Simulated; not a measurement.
According to DFT-PBEsol with PAW potentials, Li in the bcc (W type) structure (Im-3m) relaxes to a = 3.434 Å.

Electronic character: metallic (no gap).

The bulk modulus is 13.7 GPa. The highest mode at Γ lies at 333 cm⁻¹.

Measured, for comparison: a (Å) 3.449 [static lattice; 0 K; as given in Gábor I. Csonka, John P. Perdew, Adrienn Ruzsinszky et al., Physical Review B (2009), arXiv:0903.4037] against 3.434; B₀ (GPa) 13.8 [static lattice; 0 K; as given in H. Levämäki, M. P. J. Punkkinen, K. Kokko et al., Physical Review B (2014), arXiv:1402.3671] against 13.7. The calculation is for a static lattice.

Symmetry was held in the PBEsol relaxation. As this level gives no gap, phonon frequencies hold no LO–TO term and depend on the k-mesh and smearing (Fermi–Dirac, 0.1 eV here). Point labels and valley counts follow the cell and symmetry of the run, lower than the named group.

Potentials: the earlier of the program's two PAW sets. The files were generated under PBE; for other functionals the program regenerates the frozen cores, and for LDA and PBEsol the local potential too.
